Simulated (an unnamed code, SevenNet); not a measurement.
For 1T (CdI2-type) TiSe₂ (undistorted form, which takes a superstructure on cooling), the machine-learned potential SevenNet-l3i5 (trained on PBE and PBE+U data) gives:

| Item | Value |
|---|---|
| equilibrium lattice constant a | 3.547 Å |
| lattice parameter c | 6.555 Å |

Q: What does HSE06 in the unnamed code (PAW) give for the same quantities?

A: 
- lattice constant a: 3.547 Å (is nearly the same)
- lattice parameter c: 6.676 Å (rises by 1.8 %)

For comparison: lattice constant a 3.536 Å (measured, temperature not stated, not corrected to a static lattice; as tabulated in Björkman (2014), arXiv:1406.2436); lattice parameter c 5.996 Å (measured, temperature not stated, zero-point anharmonic expansion removed (computed with revB86b-DF2); no thermal correction; as tabulated in Björkman (2014), arXiv:1406.2436).

Changes are worked out from the printed values.

Unless a cell is named, each level is at its own relaxed cell (SevenNet-l3i5 23.80, HSE06 24.24 Å³/atom).

Caveats: neither HSE06 nor the PBE data behind SevenNet-l3i5 has a dispersion term, which matters for the spacing of the layers. The unnamed code's density-functional and Hartree–Fock values are scalar-relativistic unless marked +SOC, with PAW data made under PBE.

The unnamed code is an electronic-structure program.
